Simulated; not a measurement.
# Rhombohedral A7 Bi: properties by level of theory

Reference values: lattice constant a 4.533 Å (measured, low temperature, zero-point motion not removed, hexagonal setting; as tabulated in Arnaud et al. (2016), arXiv:1602.08959); lattice parameter c 11.796 Å (measured, low temperature, zero-point motion not removed, hexagonal setting; as tabulated in Arnaud et al. (2016), arXiv:1602.08959); cohesive energy 2.18 eV/atom (measured, 0 K, copied from a table, unchecked, 0 K, 1 atm; zero-point vibration energy not added; as tabulated in Kittel's textbook).

```json
[
 {"level (code)": "revPBE", "lattice constant a (Å)": "4.595", "lattice parameter c (Å)": "12.602", "cohesive energy (eV/atom)": "2.13", "band gap (eV)": "0.00"},
 {"level (code)": "PBE-D3(BJ)", "lattice constant a (Å)": "4.532", "lattice parameter c (Å)": "11.661", "cohesive energy (eV/atom)": "2.98", "band gap (eV)": "0.00"},
 {"level (code)": "r²SCAN-D4", "lattice constant a (Å)": "4.520", "lattice parameter c (Å)": "12.185", "cohesive energy (eV/atom)": "2.44", "band gap (eV)": "0.00"},
 {"level (code)": "B3LYP (VWN-RPA form)", "lattice constant a (Å)": "4.540", "lattice parameter c (Å)": "13.997", "cohesive energy (eV/atom)": "2.14", "band gap (eV)": "0.38"}
]
```

Differences from the reference values (errors of the level alone only where the reference is corrected to a static lattice):

```csv
level,lattice constant a (%),lattice parameter c (%)
revPBE,+1.37,+6.83
PBE-D3(BJ),-0.02,-1.14
r²SCAN-D4,-0.29,+3.30
B3LYP (VWN-RPA form),+0.15,+18.7
```

Nearest: lattice constant a, not ranked (one source); lattice parameter c, not ranked (one source).

Computed values are for a static lattice. Spin–orbit coupling is included only where a level's name says +SOC; with heavier elements it mostly lowers gaps and can invert bands. A gap of zero means that the bands touch or overlap; how far they overlap is not shown. Real bismuth is a semimetal: the B3LYP gap belongs to that level's own stretched cell and is read on an 8×8×8 k mesh, which can miss the true band edges.  revPBE, B3LYP (VWN-RPA form): for a layered or molecular solid the relaxed cell lies over 5 % above the published volume, where the minimum can be shallow. revPBE, B3LYP (VWN-RPA form): the cell comes from a level without a dispersion term, which matters for the spacing of layers, chains or molecules. Each level is taken at its own relaxed cell. Cutoffs and k meshes differ between the levels. The program's density-functional and Hartree–Fock values are scalar-relativistic unless marked +SOC, with PAW data made under PBE.

Caveats: for a layered or molecular solid the relaxed cell lies over 5 % above the published volume, where the minimum can be shallow (revPBE, B3LYP (VWN-RPA form)); the cell comes from a level without a dispersion term, which matters for the spacing of layers, chains or molecules (revPBE, B3LYP (VWN-RPA form)). The program's density-functional and Hartree–Fock values are scalar-relativistic unless marked +SOC, with PAW data made under PBE.

Differences are worked out from the printed values.

Free atoms are spin-polarised, in the lowest state found; at levels without +SOC their spin–orbit coupling is left out.

Computed values are for the static lattice.

The program is a first-principles code.
